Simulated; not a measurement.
**C2H (doublet): from Hartree-Fock to the top rungs at distance C1–C2 = 1.617 Å, 6-31G**

How much of the correlation energy of C2H (doublet) does each wave-function method recover here?

Method: 6-31G, core rule «outside noble gas», up to 2 orbitals frozen; program: unnamed code, Gaussian basis.

Plan: UHF; CCSD(T) on ROHF; CCSD(T) on UHF; BCCD(T) on ROHF; CISD as a restricted active space (open shells left free, so some higher excitations enter); CCSDT(Q) on ROHF; CCSDT(Q) on UHF; CISDTQ; CCSDTQ on ROHF; CASSCF and MRCISD+Q, 3 electrons in 3 orbitals; CASSCF and NEVPT2, 3 electrons in 3 orbitals; CASSCF and MRCISD+Q, 9 electrons in 9 orbitals; CASSCF and NEVPT4(SD), 9 electrons in 9 orbitals; CASSCF and NEVPT2, 9 electrons in 9 orbitals; Full CI.

31 further runs of the same task are left out: 5 for a known fault of the program, 22 that didn't finish, 4 set aside as unsound or not needed. Runs told in other sessions of the task aren't counted.

**1. What is computed**

The geometry derives from a PBE0/def2-TZVP stationary point (not a proven minimum). One bond is set to the value named and the two fragments are kept rigid.

3 atoms, charge 0, spin multiplicity 2.

Atoms are counted from 1 here; the program's logs count them from 0.

Bond lengths: C1–C2 1.617 Å, C1–H3 1.066 Å. Angles: C2–C1–H3 180.0°.

In the tables R marks a restricted open-shell determinant and U an unrestricted one; 'valence' is the active space of 9 electrons in 9 orbitals; 'pair' is the active space of 3 electrons in 3 orbitals; energies count from the table's Hartree-Fock row.

**2. UHF**

in.yaml

```yaml
crystal:
  periodic: [false, false, false]
  atoms:
    - {symbol: C, position_ang: [0.000000, 0.000000, 0.183661]}
    - {symbol: C, position_ang: [0.000000, 0.000000, -1.433339]}
    - {symbol: H, position_ang: [0.000000, 0.000000, 1.249678]}
basis:
  gaussian: {orbitals: 6-31G}
magnetization: {spin_polarized: true, initial_magnetization: 1}
hamiltonian: {xc: hf}
output: {orbitals: {seedname: orbitals}}
```

Launch:

```bash
$ dft run in.yaml --threads 1 --pin off --events-out ev --progress --plain --max-ram 2393MiB
```

Standard output:

```text
Functional definition: HF
  name "HF"
  cite "Fock, Z. Phys. 61, 126 (1930) doi:10.1007/BF01340294"
  parent pbe
  exchange = exact_x
  correlation = 0
286 factors; integrals over basis functions are off by at most 2.7e-4 eV
mean field evaluation 1: about -2067.7370 eV, gradient 6.6e0 eV
mean field evaluation 2: about -2067.7403 eV, gradient 6.6e0 eV
mean field evaluation 4: about -2068.2083 eV, gradient 1.8e0 eV
mean field evaluation 8: about -2068.2215 eV, gradient 4.9e-1 eV
mean field evaluation 16: about -2069.3806 eV, gradient 8.6e-5 eV
mean field evaluation 32: about -2069.3806 eV, gradient 2.2e-6 eV
mean field evaluation 64: about -2066.1351 eV, gradient 8.9e0 eV
mean field evaluation 96: about -2067.7370 eV, gradient 6.6e0 eV
mean field evaluation 128: about -2068.2732 eV, gradient 6.6e-1 eV
mean field -2069.38062001 eV, -76.0483351087 hartree, gradient 6.2e-6 eV, S^2 1.507263; 4 other end points of the search recorded, 0 dependent functions left out
reference -2069.38062001 eV, -76.0483351087 hartree; 7, 6 occupied and 13, 14 virtual orbitals, 286 factors
Total energy: -2069.38062001 eV, -76.0483351087 hartree
```

Wall time 0.21 s (1 thread of Arm Neoverse V1, shared host).

From the report: ⟨S²⟩ of the determinant 1.507 (pure doublet: 0.75). The determinant of HF (⟨S²⟩ 1.51) is far from a pure spin state, so its energy mixes those of several spin states; that is harmless only where they are near-degenerate.

**3. CCSD(T) on ROHF**

Edit in.yaml of step 2 so:

```diff
@@ -8,4 +8,4 @@
   gaussian: {orbitals: 6-31G}
-magnetization: {spin_polarized: true, initial_magnetization: 1}
-hamiltonian: {xc: hf}
-output: {orbitals: {seedname: orbitals}}
+magnetization: {spin_polarized: false, initial_magnetization: 1}
+correlation: {method: ccsd_t, electrons: outside_noble_gas}
+output: {forces: true}
```

The command is unchanged.

Standard output, shortened:

```text
Functional definition: HF
  name "HF"
  cite "Fock, Z. Phys. 61, 126 (1930) doi:10.1007/BF01340294"
  parent pbe
[...]
286 factors; integrals over basis functions are off by at most 2.7e-4 eV
[...]
mean field -2068.25445983 eV, -76.0069494857 hartree, gradient 1.7e-6 eV, S^2 0.750000; 6 other end points of the search recorded, 0 dependent functions left out
[...]
determinant -2068.25445983 eV, -76.0069494857 hartree, with singles and doubles -2073.67617124 eV, -76.2061937049 hartree
determinant -2065.59062703 eV, -75.9090554359 hartree, with singles and doubles -2072.72604876 eV, -76.1712773479 hartree
determinant -2065.29662266 eV, -75.8982509744 hartree, with singles and doubles -2069.09679098 eV, -76.0379045843 hartree
determinant -2058.74002367 eV, -75.6573004057 hartree, with singles and doubles -2064.64654839 eV, -75.8743611855 hartree
[...]
unrestricted determinant -2069.38062001 eV, -76.0483351087 hartree, S^2 1.5073
2 core orbitals not correlated: weight in the atoms' cores, before any rotation towards them, 1.000 or more for the frozen orbitals, at most 0.000 for the correlated occupied ones
reference -2068.25445983 eV, -76.0069494857 hartree; 5, 4 occupied and 13, 14 virtual orbitals, 286 factors
second order -4.78898560 eV of doubles, -0.02424199 eV of singles
cycle   1  -5.42185828 eV  change    5.0e-7 eV  update   4.1e-6
[...]
cycle   4  -5.42185504 eV  change    1.1e-6 eV  update   6.6e-7
perturbative correction -0.27203723 eV, -0.0099971839 hartree
[...]
Total energy: -2073.94835210 eV, -76.2161961671 hartree
Atom 0 at     0.000000     0.000000     0.183661 Å, force     0.000000     0.000000    -8.441131 eV/Å
Atom 1 at     0.000000     0.000000    -1.433339 Å, force     0.000000    -0.000000     7.410448 eV/Å
Atom 2 at     0.000000     0.000000     1.249678 Å, force    -0.000000    -0.000000     1.030683 eV/Å
Dipole moment:     0.000000    -0.000000     0.434214 e Å
```

It took 1.3 s on 1 thread of Arm Neoverse V1, shared host.

From the report: correlation -5.6939 eV; T1 0.043; largest double amplitude 0.22.

**4. CCSD(T) on UHF**

Edit in.yaml of step 3 so:

```diff
@@ -8,3 +8,3 @@
   gaussian: {orbitals: 6-31G}
-magnetization: {spin_polarized: false, initial_magnetization: 1}
+magnetization: {spin_polarized: true, initial_magnetization: 1}
 correlation: {method: ccsd_t, electrons: outside_noble_gas}
```

Same command.

Standard output, shortened:

```text
Functional definition: HF
  name "HF"
  cite "Fock, Z. Phys. 61, 126 (1930) doi:10.1007/BF01340294"
  parent pbe
[...]
286 factors; integrals over basis functions are off by at most 2.7e-4 eV
[...]
mean field -2069.38062001 eV, -76.0483351087 hartree, gradient 1.4e-6 eV, S^2 1.507263; 12 other end points of the search recorded, 0 dependent functions left out
determinant -2069.38062001 eV, -76.0483351087 hartree, with singles and doubles -2073.66534003 eV, -76.2057956654 hartree
determinant -2069.10194120 eV, -76.0380938515 hartree, with singles and doubles -2072.66520035 eV, -76.1690412098 hartree
determinant -2068.72093119 eV, -76.0240919919 hartree, with singles and doubles -2073.57300097 eV, -76.2024022675 hartree
determinant -2067.56499892 eV, -75.9816122643 hartree, with singles and doubles -2072.21529733 eV, -76.1525075789 hartree
[...]
determinant -2068.28222149 eV, -76.0079697076 hartree, with singles and doubles -2073.67587101 eV, -76.2061826717 hartree
2 core orbitals not correlated: weight in the atoms' cores, before any rotation towards them, 1.000 or more for the frozen orbitals, at most 0.000 for the correlated occupied ones
reference -2069.38062001 eV, -76.0483351087 hartree; 5, 4 occupied and 13, 14 virtual orbitals, 286 factors
second order -2.83693134 eV of doubles, -0.00000000 eV of singles
cycle   1  -4.34293177 eV  change   -1.5e-6 eV  update   2.6e-6
[...]
cycle   5  -4.34293315 eV  change    1.4e-7 eV  update   2.2e-8
perturbative correction -0.19859051 eV, -0.0072980666 hartree
[...]
Total energy: -2073.92214366 eV, -76.2152330247 hartree
Atom 0 at     0.000000     0.000000     0.183661 Å, force    -0.000000    -0.000000    -8.510887 eV/Å
Atom 1 at     0.000000     0.000000    -1.433339 Å, force     0.000000    -0.000000     7.516240 eV/Å
Atom 2 at     0.000000     0.000000     1.249678 Å, force     0.000000     0.000000     0.994647 eV/Å
Dipole moment:     0.000000     0.000000     0.434751 e Å
```

It took 1.7 s on 1 thread of Arm Neoverse V1, shared host.

From the report: ⟨S²⟩ of the determinant 1.507 (pure doublet: 0.75); correlation -4.5415 eV; T1 0.111; largest double amplitude 0.26. The determinant of CCSD(T) (⟨S²⟩ 1.51) is far from a pure spin state, so its energy mixes those of several spin states; high orders of coupled cluster remove much of that, low ones don't.

**5. BCCD(T) on ROHF**

Edit in.yaml of step 4 so:

```diff
@@ -8,4 +8,3 @@
   gaussian: {orbitals: 6-31G}
-magnetization: {spin_polarized: true, initial_magnetization: 1}
-correlation: {method: ccsd_t, electrons: outside_noble_gas}
-output: {forces: true}
+magnetization: {spin_polarized: false, initial_magnetization: 1}
+correlation: {method: bccd_t, electrons: outside_noble_gas}
```

The command is unchanged.

Standard output, shortened:

```text
Functional definition: HF
  name "HF"
  cite "Fock, Z. Phys. 61, 126 (1930) doi:10.1007/BF01340294"
  parent pbe
[...]
286 factors; integrals over basis functions are off by at most 2.7e-4 eV
[...]
mean field -2068.25445983 eV, -76.0069494857 hartree, gradient 1.7e-6 eV, S^2 0.750000; 6 other end points of the search recorded, 0 dependent functions left out
[...]
determinant -2068.25445983 eV, -76.0069494857 hartree, with singles and doubles -2073.67617124 eV, -76.2061937049 hartree
determinant -2065.59062703 eV, -75.9090554359 hartree, with singles and doubles -2072.72604876 eV, -76.1712773479 hartree
determinant -2065.29662266 eV, -75.8982509744 hartree, with singles and doubles -2069.09679098 eV, -76.0379045843 hartree
determinant -2058.74002367 eV, -75.6573004057 hartree, with singles and doubles -2064.64654839 eV, -75.8743611855 hartree
determinant -2068.13058164 eV, -76.0023970461 hartree, with singles and doubles -2073.68346449 eV, -76.2064617270 hartree
determinant -2068.13058164 eV, -76.0023970461 hartree, with singles and doubles -2073.68406967 eV, -76.2064839668 hartree
determinant -2068.25445983 eV, -76.0069494857 hartree, with singles and doubles -2073.67631861 eV, -76.2061991205 hartree
unrestricted determinant -2069.38062001 eV, -76.0483351087 hartree, S^2 1.5073
2 core orbitals not correlated: weight in the atoms' cores, before any rotation towards them, 1.000 or more for the frozen orbitals, at most 0.000 for the correlated occupied ones
reference -2068.25445983 eV, -76.0069494857 hartree; 5, 4 occupied and 13, 14 virtual orbitals, 286 factors
second order -4.78898560 eV of doubles, -0.02424199 eV of singles
cycle   1  -5.35246963 eV  change    6.9e-2 eV  update   2.2e-2
[...]
cycle  15  -5.36504728 eV  change   -5.5e-6 eV  update   3.1e-6
perturbative correction -0.32655867 eV, -0.0120008096 hartree
WARN: the results are in doubt because among natural orbitals full CI differs from the method by -0.084 eV
Total energy: -2073.94606578 eV, -76.2161121462 hartree
In doubt: among natural orbitals full CI differs from the method by -0.084 eV
```

It took 1.3 s on 1 thread of Arm Neoverse V1, shared host.

From the report: correlation -5.6916 eV; largest double amplitude 0.21. The program marks this result as in doubt; its last lines say why.

**6. CISD as a restricted active space (open shells left free, so some higher excitations enter)**

Edit in.yaml of step 5 so:

```diff
@@ -9,2 +9,2 @@
 magnetization: {spin_polarized: false, initial_magnetization: 1}
-correlation: {method: bccd_t, electrons: outside_noble_gas}
+correlation: {active_space: {ras: {orbitals: [4, 1, 13], electrons: 9, max_holes: 2, max_particles: 2}, fixed_orbitals: true}}
```

Launched as before.

Standard output:

```text
Functional definition: HF
  name "HF"
  cite "Fock, Z. Phys. 61, 126 (1930) doi:10.1007/BF01340294"
  parent pbe
  exchange = exact_x
  correlation = 0
286 factors; integrals over basis functions are off by at most 2.7e-4 eV
mean field evaluation 1: about -2067.7343 eV, gradient 9.2e0 eV
mean field evaluation 2: about -2067.7375 eV, gradient 9.2e0 eV
mean field evaluation 4: about -2068.1820 eV, gradient 2.6e0 eV
mean field evaluation 8: about -2068.2313 eV, gradient 4.7e-1 eV
mean field evaluation 16: about -2068.2545 eV, gradient 1.7e-6 eV
mean field evaluation 32: about -2061.6812 eV, gradient 4.2e1 eV
mean field evaluation 64: about -2066.6684 eV, gradient 3.3e0 eV
mean field evaluation 96: about -2068.2527 eV, gradient 2.0e-1 eV
mean field -2068.25445983 eV, -76.0069494857 hartree, gradient 1.7e-6 eV, S^2 0.750000; 5 other end points of the search recorded, 0 dependent functions left out
reference -2068.25445983 eV, -76.0069494857 hartree; 7, 6 occupied and 13, 14 virtual orbitals, 286 factors
state -2073.22435962 eV, -76.1895899341 hartree
Total energy: -2073.22435962 eV, -76.1895899341 hartree
```

Wall time 0.69 s (1 thread of Arm Neoverse V1, shared host).

From the report: 2,264 determinants.

**7. CCSDT(Q) on ROHF**

Edit in.yaml of step 6 so:

```diff
@@ -9,2 +9,2 @@
 magnetization: {spin_polarized: false, initial_magnetization: 1}
-correlation: {active_space: {ras: {orbitals: [4, 1, 13], electrons: 9, max_holes: 2, max_particles: 2}, fixed_orbitals: true}}
+correlation: {method: ccsdt_q, electrons: outside_noble_gas}
```

Same command.

Standard output, shortened:

```text
Functional definition: HF
  name "HF"
  cite "Fock, Z. Phys. 61, 126 (1930) doi:10.1007/BF01340294"
  parent pbe
[...]
442 factors; integrals over basis functions are off by at most 5.1e-8 eV
[...]
mean field -2068.25455194 eV, -76.0069528705 hartree, gradient 1.7e-6 eV, S^2 0.750000; 6 other end points of the search recorded, 0 dependent functions left out
[...]
determinant -2068.25455194 eV, -76.0069528705 hartree, with singles and doubles -2073.67624461 eV, -76.2061964011 hartree
determinant -2065.59075602 eV, -75.9090601762 hartree, with singles and doubles -2072.72611455 eV, -76.1712797654 hartree
determinant -2065.29670609 eV, -75.8982540402 hartree, with singles and doubles -2069.09689877 eV, -76.0379085457 hartree
determinant -2058.74015225 eV, -75.6573051311 hartree, with singles and doubles -2064.64668339 eV, -75.8743661467 hartree
determinant -2068.13067253 eV, -76.0024003861 hartree, with singles and doubles -2073.68353853 eV, -76.2064644477 hartree
determinant -2068.13067253 eV, -76.0024003861 hartree, with singles and doubles -2073.68413675 eV, -76.2064864321 hartree
determinant -2068.25455194 eV, -76.0069528705 hartree, with singles and doubles -2073.67639141 eV, -76.2062017958 hartree
unrestricted determinant -2069.38067488 eV, -76.0483371253 hartree, S^2 1.5073
2 core orbitals not correlated: weight in the atoms' cores, before any rotation towards them, 1.000 or more for the frozen orbitals, at most 0.000 for the correlated occupied ones
reference -2068.25455194 eV, -76.0069528705 hartree; 5, 4 occupied and 13, 14 virtual orbitals, 442 factors
second order -4.78905304 eV of doubles, -0.02424032 eV of singles
cycle   1  -4.86843173 eV  change   -5.4e-2 eV  update   1.3e-1
[...]
cycle  24  -5.72910889 eV  change   -2.3e-7 eV  update   3.5e-7
perturbative correction -0.04157080 eV, -0.0015276986 hartree
Total energy: -2074.02523162 eV, -76.2190214373 hartree
```

Wall time 4.4 s (1 thread of Arm Neoverse V1, shared host).

From the report: correlation -5.7707 eV; T1 0.041; largest double amplitude 0.23.

**8. CCSDT(Q) on UHF**

Edit in.yaml of step 7 so:

```diff
@@ -8,3 +8,3 @@
   gaussian: {orbitals: 6-31G}
-magnetization: {spin_polarized: false, initial_magnetization: 1}
+magnetization: {spin_polarized: true, initial_magnetization: 1}
 correlation: {method: ccsdt_q, electrons: outside_noble_gas}
```

Same command.

Standard output, shortened:

```text
Functional definition: HF
  name "HF"
  cite "Fock, Z. Phys. 61, 126 (1930) doi:10.1007/BF01340294"
  parent pbe
[...]
442 factors; integrals over basis functions are off by at most 5.1e-8 eV
[...]
mean field -2069.38067488 eV, -76.0483371253 hartree, gradient 1.4e-6 eV, S^2 1.507253; 12 other end points of the search recorded, 0 dependent functions left out
determinant -2069.38067488 eV, -76.0483371253 hartree, with singles and doubles -2073.66541701 eV, -76.2057984941 hartree
determinant -2069.10200088 eV, -76.0380960446 hartree, with singles and doubles -2072.66527815 eV, -76.1690440689 hartree
determinant -2068.72102027 eV, -76.0240952655 hartree, with singles and doubles -2073.57310814 eV, -76.2024062056 hartree
determinant -2067.56504439 eV, -75.9816139353 hartree, with singles and doubles -2072.21539352 eV, -76.1525111138 hartree
[...]
determinant -2069.38067488 eV, -76.0483371253 hartree, with singles and doubles -2073.72363080 eV, -76.2079378116 hartree
determinant -2068.72102027 eV, -76.0240952655 hartree, with singles and doubles -2073.66657637 eV, -76.2058410998 hartree
determinant -2068.28231344 eV, -76.0079730868 hartree, with singles and doubles -2073.67573821 eV, -76.2061777914 hartree
determinant -2068.28231344 eV, -76.0079730868 hartree, with singles and doubles -2073.67594422 eV, -76.2061853622 hartree
2 core orbitals not correlated: weight in the atoms' cores, before any rotation towards them, 1.000 or more for the frozen orbitals, at most 0.000 for the correlated occupied ones
reference -2069.38067488 eV, -76.0483371253 hartree; 5, 4 occupied and 13, 14 virtual orbitals, 442 factors
second order -2.83698233 eV of doubles, -0.00000000 eV of singles
cycle   1  -3.30569845 eV  change   -4.7e-1 eV  update   1.0e-1
[...]
cycle  26  -4.61195087 eV  change    5.0e-7 eV  update   2.5e-7
perturbative correction -0.04001815 eV, -0.0014706397 hartree
Total energy: -2074.03264390 eV, -76.2192938335 hartree
```

Wall time 4.3 s (1 thread of Arm Neoverse V1, shared host).

From the report: ⟨S²⟩ of the determinant 1.507 (pure doublet: 0.75); correlation -4.6520 eV; T1 0.120; largest double amplitude 0.30. The determinant of CCSDT(Q) (⟨S²⟩ 1.51) is far from a pure spin state, so its energy mixes those of several spin states; high orders of coupled cluster remove much of that, low ones don't.

**9. CISDTQ**

Edit in.yaml of step 8 so:

```diff
@@ -8,3 +8,3 @@
   gaussian: {orbitals: 6-31G}
-magnetization: {spin_polarized: true, initial_magnetization: 1}
-correlation: {method: ccsdt_q, electrons: outside_noble_gas}
+magnetization: {spin_polarized: false, initial_magnetization: 1}
+correlation: {active_space: {ras: {orbitals: [4, 1, 13], electrons: 9, max_holes: 4, max_particles: 4}, fixed_orbitals: true}}
```

Same command.

Standard output:

```text
Functional definition: HF
  name "HF"
  cite "Fock, Z. Phys. 61, 126 (1930) doi:10.1007/BF01340294"
  parent pbe
  exchange = exact_x
  correlation = 0
286 factors; integrals over basis functions are off by at most 2.7e-4 eV
mean field evaluation 1: about -2067.7343 eV, gradient 9.2e0 eV
mean field evaluation 2: about -2067.7375 eV, gradient 9.2e0 eV
mean field evaluation 4: about -2068.1820 eV, gradient 2.6e0 eV
mean field evaluation 8: about -2068.2313 eV, gradient 4.7e-1 eV
mean field evaluation 16: about -2068.2545 eV, gradient 1.7e-6 eV
mean field evaluation 32: about -2061.6812 eV, gradient 4.2e1 eV
mean field evaluation 64: about -2066.6684 eV, gradient 3.3e0 eV
mean field evaluation 96: about -2068.2527 eV, gradient 2.0e-1 eV
mean field -2068.25445983 eV, -76.0069494857 hartree, gradient 1.7e-6 eV, S^2 0.750000; 5 other end points of the search recorded, 0 dependent functions left out
reference -2068.25445983 eV, -76.0069494857 hartree; 7, 6 occupied and 13, 14 virtual orbitals, 286 factors
state -2073.97497699 eV, -76.2171746135 hartree
Total energy: -2073.97497699 eV, -76.2171746135 hartree
```

It took 7.5 s on 1 thread of Arm Neoverse V1, shared host.

From the report: 257,642 determinants.

**10. CCSDTQ on ROHF**

Edit in.yaml of step 9 so:

```diff
@@ -9,2 +9,2 @@
 magnetization: {spin_polarized: false, initial_magnetization: 1}
-correlation: {active_space: {ras: {orbitals: [4, 1, 13], electrons: 9, max_holes: 4, max_particles: 4}, fixed_orbitals: true}}
+correlation: {method: ccsdtq, electrons: outside_noble_gas}
```

The command is unchanged.

Standard output, shortened:

```text
Functional definition: HF
  name "HF"
  cite "Fock, Z. Phys. 61, 126 (1930) doi:10.1007/BF01340294"
  parent pbe
[...]
442 factors; integrals over basis functions are off by at most 5.1e-8 eV
[...]
mean field -2068.25455194 eV, -76.0069528705 hartree, gradient 1.7e-6 eV, S^2 0.750000; 6 other end points of the search recorded, 0 dependent functions left out
[...]
determinant -2068.25455194 eV, -76.0069528705 hartree, with singles and doubles -2073.67624461 eV, -76.2061964011 hartree
determinant -2065.59075602 eV, -75.9090601762 hartree, with singles and doubles -2072.72611455 eV, -76.1712797654 hartree
determinant -2065.29670609 eV, -75.8982540402 hartree, with singles and doubles -2069.09689877 eV, -76.0379085457 hartree
determinant -2058.74015225 eV, -75.6573051311 hartree, with singles and doubles -2064.64668339 eV, -75.8743661467 hartree
determinant -2068.13067253 eV, -76.0024003861 hartree, with singles and doubles -2073.68353853 eV, -76.2064644477 hartree
determinant -2068.13067253 eV, -76.0024003861 hartree, with singles and doubles -2073.68413675 eV, -76.2064864321 hartree
determinant -2068.25455194 eV, -76.0069528705 hartree, with singles and doubles -2073.67639141 eV, -76.2062017958 hartree
unrestricted determinant -2069.38067488 eV, -76.0483371253 hartree, S^2 1.5073
2 core orbitals not correlated: weight in the atoms' cores, before any rotation towards them, 1.000 or more for the frozen orbitals, at most 0.000 for the correlated occupied ones
reference -2068.25455194 eV, -76.0069528705 hartree; 5, 4 occupied and 13, 14 virtual orbitals, 442 factors
second order -4.78905304 eV of doubles, -0.02424032 eV of singles
cycle   1  -4.86843173 eV  change   -5.4e-2 eV  update   1.3e-1
[...]
cycle  23  -5.77041282 eV  change   -3.7e-7 eV  update   1.1e-6
Total energy: -2074.02496476 eV, -76.2190116302 hartree
```

Wall time 42 s (1 thread of Arm Neoverse V1, shared host); peak memory 0.31 GiB.

From the report: correlation -5.7704 eV; T1 0.041; largest double amplitude 0.23.

(Part 1 of 2 ends here.)
